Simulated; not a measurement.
NiSb (NiAs type, P6_3/mmc), plane-wave PAW LDA, all energies at zero smearing, with the estimated change up to a 700 eV cutoff added, with one set of potentials and settings (totals compare only within such a set). Cell of 4 atoms (2 Ni, 2 Sb): -24219.706 eV.

```tsv
element	reference phase	E (eV/atom)
Ni	Fm-3m, 1 atoms in the cell, spin-polarised	-5773.3813
Sb	R-3m, 2 atoms in the cell	-6335.8223
```

Formation energy per atom, worked out: (-24219.706 − 2×(-5773.3813) − 2×(-6335.8223))/4 = -0.325 eV/atom (-31 kJ per mol of atoms), at 0 K, without zero-point energy or fitted corrections.

Measured, for comparison: ΔH_f (eV/atom) -0.34 [room temperature; 298 K; sources disagree; as given in Yubo Zhang, Daniil A. Kitchaev, Julia Yang et al., npj Computational Materials (2018), doi:10.1038/s41524-018-0065-z] against -0.32. The calculation is for a static lattice.

The LDA relaxation kept the symmetry of its start; of distortions, only those at the zone centre were tested. The run is not spin-polarised. The references are the lowest solids computed at this level, not always the standard phases. Scalar-relativistic: spin–orbit coupling is off unless named, which matters more the heavier the elements.

Potentials: the later of the program's two PAW sets.
